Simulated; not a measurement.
# AlSiP (singlet): correlated methods under varied settings at a displaced geometry (v1)

What do other methods and options give for AlSiP (singlet) at this geometry, and how long do they take?

Method: the settings change from run to run; program: unnamed code, Gaussian basis.

31 further runs of the same task are left out: 22 that didn't finish, 9 set aside as unsound or not needed.

## 1. The geometry

The geometry is a PBE0/def2-TZVP stationary point (not a proven minimum) with its atoms shifted at random (size 0.040 Å).

3 atoms, charge 0, spin multiplicity 1.

Atoms are counted from 1 here; the program's logs count them from 0.

Bond lengths: Al1–Si2 2.600 Å, Si2–P3 2.020 Å. Angles: Al1–Si2–P3 177.5°.

## 2. CCSD on RHF/def2-mTZVP

in.yaml reads:

```yaml
crystal:
  periodic: [false, false, false]
  atoms:
    - {symbol: Al, position_ang: [-0.015433, -0.009008, 2.405873]}
    - {symbol: Si, position_ang: [-0.016266, -0.025151, -0.193680]}
    - {symbol: P, position_ang: [0.031698, 0.034159, -2.212193]}
basis:
  gaussian: {orbitals: def2-mTZVP}
magnetization: {spin_polarized: false}
correlation: {method: ccsd, electrons: outside_noble_gas}
```

Started as:

```sh
$ dft run in.yaml --threads 1 --pin off --events-out ev --progress --plain --max-ram 2393MiB
```

The program printed, shortened:

```text
Functional definition: HF
  name "HF"
  cite "Fock, Z. Phys. 61, 126 (1930) doi:10.1007/BF01340294"
  parent pbe
[...]
548 factors; integrals over basis functions are off by at most 9.5e-4 eV
[...]
mean field -23715.16841291 eV, -871.5163644561 hartree, gradient 2.5e-6 eV, S^2 0.000000; 4 other end points of the search recorded, 0 dependent functions left out; unrestricted orbitals would lower it
determinant -23715.16841291 eV, -871.5163644561 hartree, with singles and doubles -23722.38914190 eV, -871.7817213518 hartree
determinant -23709.95385149 eV, -871.3247328582 hartree, with singles and doubles -23716.41603334 eV, -871.5622136612 hartree
15 core orbitals not correlated: weight in the atoms' cores, before any rotation towards them, 1.000 or more for the frozen orbitals, at most 0.000 for the correlated occupied ones
reference -23715.16841291 eV, -871.5163644561 hartree; 6, 6 occupied and 45, 45 virtual orbitals, 548 factors
second order -6.50791511 eV of doubles, -0.00000000 eV of singles
cycle   1  -7.19483707 eV  change   -1.1e-1 eV  update   2.1e-2
[...]
cycle  10  -7.21054469 eV  change    8.5e-6 eV  update   7.6e-6
Total energy: -23722.37895760 eV, -871.7813470858 hartree
```

It took 19 s on 1 thread of Intel Xeon at 2.50GHz, shared host.

From the report: correlation -7.2105 eV; T1 0.025; largest double amplitude 0.09.

## 3. CISD/aug-cc-pVDZ

Edit in.yaml of step 2 so:

```diff
@@ -7,4 +7,4 @@
 basis:
-  gaussian: {orbitals: def2-mTZVP}
-magnetization: {spin_polarized: false}
-correlation: {method: ccsd, electrons: outside_noble_gas}
+  gaussian: {orbitals: aug-cc-pVDZ}
+correlation: {active_space: {ras: {orbitals: [6, 0, 60], electrons: 12, max_holes: 2, max_particles: 2}, fixed_orbitals: true}}
+output: {forces: true}
```

Same command.

The program printed, shortened:

```text
Functional definition: HF
  name "HF"
  cite "Fock, Z. Phys. 61, 126 (1930) doi:10.1007/BF01340294"
  parent pbe
[...]
833 factors; integrals over basis functions are off by at most 6.8e-4 eV
[...]
mean field -23715.31863240 eV, -871.5218849205 hartree, gradient 2.4e-6 eV, S^2 0.000000; 6 other end points of the search recorded, 0 dependent functions left out
reference -23715.31863240 eV, -871.5218849205 hartree; 21, 21 occupied and 60, 60 virtual orbitals, 833 factors
state -23722.15913801 eV, -871.7732688650 hartree
[...]
Total energy: -23722.15913801 eV, -871.7732688650 hartree
Atom 0 at    -0.015433    -0.009008     2.405873 Å, force     0.000583     0.001649     0.137289 eV/Å
Atom 1 at    -0.016266    -0.025151    -0.193680 Å, force     0.016130     0.018850    -0.869800 eV/Å
Atom 2 at     0.031698     0.034159    -2.212193 Å, force    -0.016712    -0.020498     0.732511 eV/Å
Dipole moment:    -0.012476    -0.012239     1.080671 e Å
```

Wall time 59 s (1 thread of Intel Xeon at 2.50GHz, shared host); peak memory 0.67 GiB.

From the report: 95,841 determinants.

## 4. BCCD(T)/cc-pVDZ

in.yaml reads:

```yaml
crystal:
  periodic: [false, false, false]
  atoms:
    - {symbol: Al, position_ang: [-0.015433, -0.009008, 2.405873]}
    - {symbol: Si, position_ang: [-0.016266, -0.025151, -0.193680]}
    - {symbol: P, position_ang: [0.031698, 0.034159, -2.212193]}
basis:
  gaussian: {orbitals: cc-pVDZ}
magnetization: {spin_polarized: false}
hamiltonian: {xc: {name: PBE0}}
correlation: {method: bccd_t, electrons: all}
scf: {lower_state_search: off}
output: {forces: true}
```

The command is unchanged.

The program printed, shortened:

```text
Functional definition: PBE0
  name "PBE0"
  cite "Adamo & Barone, J. Chem. Phys. 110, 6158 (1999) doi:10.1063/1.478522"
  cite "Perdew, Burke & Ernzerhof, Phys. Rev. Lett. 77, 3865 (1996) doi:10.1103/PhysRevLett.77.3865"
  parent pbe
[...]
559 factors; integrals over basis functions are off by at most 7.9e-4 eV
[...]
mean field -23751.34577775 eV, -872.8458580921 hartree, gradient 2.0e-6 eV, S^2 0.000000; 0 other end points of the search recorded, 0 dependent functions left out
reference -23714.80915061 eV, -871.5031618099 hartree; 21, 21 occupied and 33, 33 virtual orbitals, 559 factors
second order -8.01971985 eV of doubles, -0.30956749 eV of singles
cycle   1  -7.86059165 eV  change    4.6e-1 eV  update   1.8e-1
[...]
cycle  15  -8.50130347 eV  change   -1.5e-6 eV  update   1.1e-6
perturbative correction -0.58279772 eV, -0.0214174213 hartree
[...]
Total energy: -23723.89325180 eV, -871.8369963713 hartree
Atom 0 at    -0.015433    -0.009008     2.405873 Å, force     0.000088    -0.000541    -0.117063 eV/Å
Atom 1 at    -0.016266    -0.025151    -0.193680 Å, force    -0.007563    -0.008740     0.424796 eV/Å
Atom 2 at     0.031698     0.034159    -2.212193 Å, force     0.007474     0.009281    -0.307733 eV/Å
Dipole moment:    -0.008145    -0.007236     0.837049 e Å
Checks for a lower state left out: starts, cluster_reference, orbital_swaps, neighbouring_geometries, increment
```

It took 54 s on 1 thread of Intel Xeon at 2.50GHz, shared host; peak memory 0.31 GiB.

From the report: correlation -9.0841 eV; largest double amplitude 0.08.

## 5. MRCISD+Q(4,4)/6-31G

in.yaml reads:

```yaml
crystal:
  periodic: [false, false, false]
  atoms:
    - {symbol: Al, position_ang: [-0.015433, -0.009008, 2.405873]}
    - {symbol: Si, position_ang: [-0.016266, -0.025151, -0.193680]}
    - {symbol: P, position_ang: [0.031698, 0.034159, -2.212193]}
basis:
  gaussian: {orbitals: 6-31G}
correlation: {method: fic_mrcisd_q, electrons: outside_noble_gas, active_space: {window: {electrons: 4, orbitals: 4}}}
```

Same command.

The program printed, shortened:

```text
Functional definition: HF
  name "HF"
  cite "Fock, Z. Phys. 61, 126 (1930) doi:10.1007/BF01340294"
  parent pbe
[...]
418 factors; integrals over basis functions are off by at most 1.2e-4 eV
[...]
mean field -23712.59972677 eV, -871.4219669814 hartree, gradient 1.6e-6 eV, S^2 0.000000; 6 other end points of the search recorded, 0 dependent functions left out; unrestricted orbitals would lower it
reference -23712.59972677 eV, -871.4219669814 hartree; 21, 21 occupied and 18, 18 virtual orbitals, 418 factors
state -23714.33306991 eV, -871.4856661670 hartree
contracted CI cycle   1: correlation 0.00000000 eV, 0.0000000000 hartree, residual 9.57e0 eV
contracted CI cycle   2: correlation -2.71724826 eV, -0.0998570317 hartree, residual 2.06e0 eV
contracted CI cycle   3: correlation -2.87118000 eV, -0.1055139188 hartree, residual 6.38e-1 eV
contracted CI cycle   4: correlation -2.88485948 eV, -0.1060166305 hartree, residual 2.12e-1 eV
contracted CI cycle   5: correlation -2.88638479 eV, -0.1060726846 hartree, residual 7.16e-2 eV
contracted CI cycle   6: correlation -2.88655458 eV, -0.1060789243 hartree, residual 2.39e-2 eV
contracted CI cycle   7: correlation -2.88657624 eV, -0.1060797201 hartree, residual 9.25e-3 eV
contracted CI cycle   8: correlation -2.88657911 eV, -0.1060798256 hartree, residual 3.19e-3 eV
contracted CI cycle   9: correlation -2.88657943 eV, -0.1060798375 hartree, residual 1.14e-3 eV
state -23714.33306991 eV, -871.4856661670 hartree; corrected -23717.55041800 eV, -871.6039015286 hartree
Total energy: -23717.55041800 eV, -871.6039015286 hartree
```

Wall time 9 s (1 thread of Intel Xeon at 2.50GHz, shared host).

From the report: 20 determinants; active occupations 1.87, 1.87, 0.13, 0.13.

## 6. CISDT/STO-3G

in.yaml reads:

```yaml
crystal:
  periodic: [false, false, false]
  atoms:
    - {symbol: Al, position_ang: [-0.015433, -0.009008, 2.405873]}
    - {symbol: Si, position_ang: [-0.016266, -0.025151, -0.193680]}
    - {symbol: P, position_ang: [0.031698, 0.034159, -2.212193]}
basis:
  gaussian: {orbitals: STO-3G}
correlation: {active_space: {ras: {orbitals: [6, 0, 6], electrons: 12, max_holes: 3, max_particles: 3}, fixed_orbitals: true}}
```

Same command.

The program printed:

```text
Functional definition: HF
  name "HF"
  cite "Fock, Z. Phys. 61, 126 (1930) doi:10.1007/BF01340294"
  parent pbe
  exchange = exact_x
  correlation = 0
281 factors; integrals over basis functions are off by at most 3.3e-5 eV
mean field evaluation 1: about -23432.7693 eV, gradient 3.3e1 eV
mean field evaluation 2: about -23432.7804 eV, gradient 3.3e1 eV
mean field evaluation 4: about -23438.1526 eV, gradient 2.3e0 eV
mean field evaluation 8: about -23438.2099 eV, gradient 1.4e-2 eV
mean field evaluation 16: about -23432.1634 eV, gradient 2.6e-1 eV
mean field evaluation 32: about -23423.6272 eV, gradient 8.9e0 eV
mean field -23438.20992223 eV, -861.3383276528 hartree, gradient 9.1e-6 eV, S^2 0.000000; 5 other end points of the search recorded, 0 dependent functions left out
reference -23438.20992223 eV, -861.3383276528 hartree; 21, 21 occupied and 6, 6 virtual orbitals, 281 factors
state -23442.67423007 eV, -861.5023879398 hartree
Total energy: -23442.67423007 eV, -861.5023879398 hartree
```

It took 3.3 s on 1 thread of Intel Xeon at 2.50GHz, shared host.

From the report: 9,405 determinants.

## 7. NEVPT2(2,6)/cc-pVDZ

in.yaml reads:

```yaml
crystal:
  periodic: [false, false, false]
  atoms:
    - {symbol: Al, position_ang: [-0.015433, -0.009008, 2.405873]}
    - {symbol: Si, position_ang: [-0.016266, -0.025151, -0.193680]}
    - {symbol: P, position_ang: [0.031698, 0.034159, -2.212193]}
basis:
  gaussian: {orbitals: cc-pVDZ}
correlation: {method: sc_nevpt2, electrons: outside_noble_gas, active_space: {window: {electrons: 2, orbitals: 6}}}
```

The command is unchanged.

The program printed, shortened:

```text
Functional definition: HF
  name "HF"
  cite "Fock, Z. Phys. 61, 126 (1930) doi:10.1007/BF01340294"
  parent pbe
[...]
559 factors; integrals over basis functions are off by at most 7.9e-4 eV
[...]
mean field -23715.20142120 eV, -871.5175774882 hartree, gradient 4.1e-6 eV, S^2 0.000000; 2 other end points of the search recorded, 0 dependent functions left out; unrestricted orbitals would lower it
reference -23715.20142120 eV, -871.5175774882 hartree; 21, 21 occupied and 33, 33 virtual orbitals, 559 factors
state -23715.94113772 eV, -871.5447615689 hartree
state -23715.94113772 eV, -871.5447615689 hartree; corrected -23722.04237882 eV, -871.7689780437 hartree
Total energy: -23722.04237882 eV, -871.7689780437 hartree
```

Wall time 52 s (1 thread of Intel Xeon at 2.50GHz, shared host).

From the report: 26 determinants; active occupations 1.87, 0.12, 0.00, 0.00, 0.00, 0.00.

## 8. CCSD(T) on RHF/cc-pVDZ

in.yaml reads:

```yaml
crystal:
  periodic: [false, false, false]
  atoms:
    - {symbol: Al, position_ang: [-0.015433, -0.009008, 2.405873]}
    - {symbol: Si, position_ang: [-0.016266, -0.025151, -0.193680]}
    - {symbol: P, position_ang: [0.031698, 0.034159, -2.212193]}
basis:
  gaussian: {orbitals: cc-pVDZ, fitting: {mean_field: def2-universal-jkfit}}
magnetization: {spin_polarized: false}
correlation: {method: ccsd_t, electrons: outside_noble_gas, diis_vectors: 1}
accuracy: high
output: {forces: true}
```

The command is unchanged.

The program printed, shortened:

```text
Functional definition: HF
  name "HF"
  cite "Fock, Z. Phys. 61, 126 (1930) doi:10.1007/BF01340294"
  parent pbe
[...]
384 factors; integrals over basis functions are off by at most 5.1e-2 eV
[...]
mean field -23715.20034319 eV, -871.5175378722 hartree, gradient 2.5e-8 eV, S^2 0.000000; 2 other end points of the search recorded, 0 dependent functions left out; unrestricted orbitals would lower it
determinant -23715.20034319 eV, -871.5175378722 hartree, with singles and doubles -23722.89833330 eV, -871.8004337907 hartree
determinant -23709.97535859 eV, -871.3255232298 hartree, with singles and doubles -23717.04440461 eV, -871.5853058792 hartree
15 core orbitals not correlated: weight in the atoms' cores, before any rotation towards them, 1.000 or more for the frozen orbitals, at most 0.000 for the correlated occupied ones
reference -23715.20034319 eV, -871.5175378722 hartree; 6, 6 occupied and 33, 33 virtual orbitals, 384 factors
second order -6.96519966 eV of doubles, -0.00000000 eV of singles
cycle   1  -7.69858898 eV  change   -6.0e-4 eV  update   1.6e-3
[...]
cycle  37  -7.69899382 eV  change  -6.5e-10 eV  update   1.2e-9
perturbative correction -0.52373506 eV, -0.0192469083 hartree
[...]
Total energy: -23723.42307207 eV, -871.8197175850 hartree
Atom 0 at    -0.015433    -0.009008     2.405873 Å, force     0.000344     0.000070    -0.076254 eV/Å
Atom 1 at    -0.016266    -0.025151    -0.193680 Å, force    -0.009596    -0.011626     0.445689 eV/Å
Atom 2 at     0.031698     0.034159    -2.212193 Å, force     0.009252     0.011556    -0.369434 eV/Å
Dipole moment:    -0.008165    -0.007256     0.838577 e Å
```

Run time: 22 s. Hardware: 1 thread of Intel Xeon at 2.50GHz, shared host.

From the report: correlation -8.2227 eV; T1 0.027; largest double amplitude 0.09.

## 9. HF/6-31++G**

in.yaml reads:

```yaml
crystal:
  periodic: [false, false, false]
  atoms:
    - {symbol: Al, position_ang: [-0.015433, -0.009008, 2.405873]}
    - {symbol: Si, position_ang: [-0.016266, -0.025151, -0.193680]}
    - {symbol: P, position_ang: [0.031698, 0.034159, -2.212193]}
basis:
  gaussian: {orbitals: "6-31++G**"}
magnetization: {spin_polarized: false}
hamiltonian: {xc: hf}
scf: {lower_state_search: full}
output: {forces: true, orbitals: {seedname: orbitals}}
```

The command is unchanged.

The program printed, shortened:

```text
Functional definition: HF
  name "HF"
  cite "Fock, Z. Phys. 61, 126 (1930) doi:10.1007/BF01340294"
  parent pbe
[...]
566 factors; integrals over basis functions are off by at most 7.4e-4 eV
[...]
mean field -23713.85389514 eV, -871.4680568190 hartree, gradient 6.7e-5 eV, S^2 0.000000; 0 other end points of the search recorded, 0 dependent functions left out
[...]
reference -23713.85389514 eV, -871.4680568190 hartree; 21, 21 occupied and 48, 48 virtual orbitals, 566 factors
Total energy: -23713.85389514 eV, -871.4680568190 hartree
Atom 0 at    -0.015433    -0.009008     2.405873 Å, force    -0.000719     0.000083     0.199566 eV/Å
Atom 1 at    -0.016266    -0.025151    -0.193680 Å, force     0.052259     0.063893    -2.326215 eV/Å
Atom 2 at     0.031698     0.034159    -2.212193 Å, force    -0.051541    -0.063976     2.126649 eV/Å
Dipole moment:    -0.012387    -0.011238     1.232519 e Å
```

It took 7 s on 1 thread of Intel Xeon at 2.50GHz, shared host.

## 10. HF/def2-SVPD

Edit in.yaml of step 9 so:

```diff
@@ -7,6 +7,5 @@
 basis:
-  gaussian: {orbitals: "6-31++G**"}
+  gaussian: {orbitals: def2-SVPD}
 magnetization: {spin_polarized: false}
 hamiltonian: {xc: hf}
-scf: {lower_state_search: full}
-output: {forces: true, orbitals: {seedname: orbitals}}
+output: {orbitals: {seedname: orbitals}}
```

The command is unchanged.

The program printed:

```text
Functional definition: HF
  name "HF"
  cite "Fock, Z. Phys. 61, 126 (1930) doi:10.1007/BF01340294"
  parent pbe
  exchange = exact_x
  correlation = 0
657 factors; integrals over basis functions are off by at most 7.7e-4 eV
mean field evaluation 1: about -23705.1659 eV, gradient 2.0e1 eV
mean field evaluation 2: about -23705.1744 eV, gradient 2.0e1 eV
mean field evaluation 4: about -23707.4483 eV, gradient 2.4e0 eV
mean field evaluation 8: about -23707.5176 eV, gradient 2.5e-1 eV
mean field evaluation 16: about -23685.3622 eV, gradient 4.2e1 eV
mean field evaluation 32: about -23695.2367 eV, gradient 1.0e1 eV
mean field evaluation 64: about -23690.3360 eV, gradient 2.0e1 eV
mean field evaluation 96: about -23700.9169 eV, gradient 1.8e1 eV
mean field -23707.51840223 eV, -871.2352317490 hartree, gradient 1.8e-5 eV, S^2 0.000000; 0 other end points of the search recorded, 0 dependent functions left out
reference -23707.51840223 eV, -871.2352317490 hartree; 21, 21 occupied and 51, 51 virtual orbitals, 657 factors
Total energy: -23707.51840223 eV, -871.2352317490 hartree
```

Wall time 6 s (1 thread of Intel Xeon at 2.50GHz, shared host).

## 11. All runs side by side

| level | correlated | functions | energy (eV) | time |
| --- | --- | --- | --- | --- |
| CCSD on RHF/def2-mTZVP | outside noble gas | 66 | -23722.3790 | 19 s |
| CISD/aug-cc-pVDZ | valence | 81 | -23722.1591 | 59 s |
| BCCD(T)/cc-pVDZ (on PBE0 orbitals) | all | 54 | -23723.8933 | 54 s |
| MRCISD+Q(4,4)/6-31G | outside noble gas | 39 | -23717.5504 | 9 s |
| CISDT/STO-3G | outside noble gas | 27 | -23442.6742 | 3.3 s |
| NEVPT2(2,6)/cc-pVDZ | outside noble gas | 54 | -23722.0424 | 52 s |
| CCSD(T) on RHF/cc-pVDZ | outside noble gas | 54 | -23723.4231 | 22 s |
| HF/6-31++G** |  | 69 | -23713.8539 | 7 s |
| HF/def2-SVPD |  | 72 | -23707.5184 | 6 s |

## 12. Results

```
quantity                   value
    runs                       9
quickest     CISDT/STO-3G, 3.3 s
 slowest  CISD/aug-cc-pVDZ, 59 s
```

**Reading.** Total energies in different bases, with other cores or another treatment of relativity can't be set against each other. CISD/aug-cc-pVDZ took 18 times as long as CISDT/STO-3G; the jobs differ in more than the method.
